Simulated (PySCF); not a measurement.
# C₃H₇F: geometry, NMR shifts and spin-spin couplings

Wanted: the NMR shifts and spin-spin couplings of C₃H₇F (`CC(C)F`), by calculation.

Computed with PySCF 2.14.0, with density-fitted response routines of our own, on a single molecule in the gas phase. Atoms count from 0, in the outputs and in this text.

**1. The starting structure**

11 atoms, charge 0, multiplicity 1; geometry from: MMFF94s.

Bonds of the start (Å): C0–C1 1.52, C1–C2 1.52, C1–F3 1.36, C0–H4 1.09, C0–H5 1.09, C0–H6 1.09, C1–H7 1.09, C2–H8 1.09, C2–H9 1.09, C2–H10 1.09.

**2. Relaxing the molecule at PBE0-D3(BJ)/def2-SVP**

What the job is given:

```
{"job": {"xc": "PBE0", "basis": "def2-SVP", "d3": "d3bj", "grid": 1, "kind": "geom"}, "charge": 0, "multiplicity": 1}
C     -1.184652    -0.447325     0.207983
C     -0.119529     0.546191    -0.213996
C      1.278269    -0.032283    -0.108368
F     -0.196269     1.628746     0.608828
H     -1.039014    -0.755591     1.248527
H     -1.173984    -1.337611    -0.427813
H     -2.175268     0.014528     0.147073
H     -0.309131     0.893500    -1.234470
H      1.500399    -0.327660     0.922351
H      1.399368    -0.903960    -0.758349
H      2.019811     0.721467    -0.391766
```

Started as:

```bash
> OMP_NUM_THREADS=1 python probes_run.py task.json out
```

This one command runs all jobs of the session in turn.

**Question.** This job is followed by: GIAO PBE0/pcSseg-1 NMR shielding, non-relativistic, gas phase; B3LYP/pcJ-1 indirect spin-spin coupling, non-relativistic, gas phase. What will the session give for the following? point group; rotational constants (main isotopes); 13C shifts against TMS (PBE0/pcSseg-1, means over atoms taken as alike); 1H shifts against TMS (PBE0/pcSseg-1, means over atoms taken as alike); 19F shifts against CFCl3 (PBE0/pcSseg-1); largest coupling of the table (B3LYP/pcJ-1).

**Answer**, as computed:

| quantity | value |
| --- | --- |
| point group | Cs |
| rotational constants (main isotopes) | 8.79, 8.13, 4.82 GHz |
| 13C shifts against TMS (PBE0/pcSseg-1, means over atoms taken as alike) | 86.2, 24.3 ppm |
| 1H shifts against TMS (PBE0/pcSseg-1, means over atoms taken as alike) | 4.58, 1.24 ppm |
| 19F shifts against CFCl3 (PBE0/pcSseg-1) | -192.4 ppm |
| measured, and computed on the same scale | C1 δ 87.3, 86.2; C0 δ 22.6, 24.3; H7 δ 4.84, 4.58; H4 δ 1.34, 1.24; F3 δ -165.2, -192.4 ppm |
| largest coupling of the table (B3LYP/pcJ-1) | 1J(C,F) C1–F3, -224.9 Hz |

Relaxing lowered the energy by 0.024 eV in 3 steps; the close pair that moved most is C1–F3, from 1.362 to 1.385 Å. No frequency check was run at this level, so the end point may be a saddle. The most deshielded carbon is C1 (sp3 CH bonded to F), at 86.2 ppm: pulled downfield by the heteroatom. The most deshielded hydrogen is H7 (hydrogen on an sp3 CH bonded to F), at 4.58 ppm: its carbon carries F, an electronegative neighbour. At PBE0/pcSseg-1: Shielding is most anisotropic at C1 (span 94 ppm, paramagnetic term -143 ppm). 2 measured 13C shifts can be compared: mean absolute error 1.4 ppm, mean signed error +0.3 ppm. Against the measured 1H shifts the unscaled results are off by 0.18 ppm on average (signed mean -0.18, 2 signals). The one measured 19F shift is missed by -27.2 ppm (computed less measured, unscaled). Vibration, temperature and solvent are missing from the calculation, and it holds one conformer, so part of the miss against the measured shifts is not the functional's. Of the pairs tabulated at B3LYP/pcJ-1, C1–F3 couples most strongly (-224.9 Hz; Fermi contact -273.0 Hz).

**Sources of the measured values.**

From Pretsch, Buehlmann, Badertscher, Structure Determination of Organic Compounds, 4th ed. (2009), for a solution: 13C shift of C1 against TMS 87.3 ppm; 13C shift of C0, C2 against TMS 22.6 ppm; 1H shift of H7 against TMS 4.84 ppm; 1H shift of H4, H5, H6, H8, H9, H10 against TMS 1.34 ppm.

G. Saielli, R. Bini, A. Bagno, Computational 19F NMR. 2. Organic compounds, RSC Adv. 2014, ESI (exp. from Berger-Braun-Kalinowski 1994 and Everett 1995) reports: 19F shift of F3 against CFCl3 (phase not stated) -165.2 ppm.

Wall times with 11 atoms in the input: PBE0/pcSseg-1 NMR shielding, 6.9 s; PBE0-D3(BJ)/def2-SVP geometry optimisation, 7.5 s; B3LYP/pcJ-1 indirect spin-spin coupling, 9 s. They ran on one thread of Intel Xeon at 2.3 GHz. Each time covers all that its run computed. The hosts were shared with other jobs, which can slow a run.
